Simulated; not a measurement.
# Data sheet: TiRu (DFT)

TiRu (CsCl type, space group No. 221), a = b = c = 3.021 Å, α = β = γ = 90.00°.

Space group Pm-3m (No. 221), CsCl type; conventional cell a = 3.021 Å, b = 3.021 Å, c = 3.021 Å, α = 90.00°, β = 90.00°, γ = 90.00°.

Method: DFT-LDA with PAW potentials. Structure relaxed to zero pressure with the same functional. Other levels are named where they apply.

### Cell and energy

```yaml
volume_per_atom: 13.78 Å³
density: 8.97 g/cm³
Formation energy from the elements (no fitted shifts): -0.76 eV/atom
```

### Electronic structure

```yaml
electronic_character: metallic (no gap)
Density of states at the Fermi level: 0.26 states/eV per atom (mean over ±0.08 eV)
```

### Mechanics

```yaml
Bulk modulus (Birch–Murnaghan fit): 248 GPa
Pressure derivative B′: 4.1
Elastic constants (relaxed ions, GPa): C11 = 469, C12 = 139, C44 = 93.1
mechanical_stability: stable (all eigenvalues of C positive)
hill_bulk_and_shear_moduli: 249 and 117 GPa
Young's modulus: 304 GPa
Poisson's ratio: 0.30
debye_temperature_from_the_elastic_constants: 501 K
```

### Phonons

```yaml
highest_zone_centre_frequency: 231 cm⁻¹
zone_centre_stability: no imaginary mode at Γ
```

Measured values beside these (the calculation is for a static lattice, so differences also hold thermal and zero-point effects unless the basis says static lattice):

| quantity | measured | LDA | basis and source |
|---|---|---|---|
| ΔH_f (eV/atom) | -0.80 | -0.76 | room temperature; 298 K; as given in Amanda Wang, Ryan Kingsbury, Matthew McDermott et al., Scientific Reports (2021), doi:10.1038/s41598-021-94550-5 |

The first step of the workflow began from a Materials Project structure, measured or hypothetical; the Crystallography Open Database files this formula in space group No. 221, but the cells were not matched. Its standing as an ambient phase is unchecked. The cell keeps a stress of up to 0.2 GPa. The LDA relaxation kept the symmetry of its start. The run is not spin-polarised. As this level gives no gap, shear constants depend on the k-mesh and smearing (Fermi–Dirac, 0.1 eV here). As this level gives no gap, phonon frequencies hold no LO–TO term and depend on the k-mesh and smearing (Fermi–Dirac, 0.1 eV here). The references are the lowest solids computed at this level, not always the standard phases. Scalar-relativistic: spin–orbit coupling is off unless named, which matters more the heavier the elements.

Potentials: the later of the program's two PAW sets.
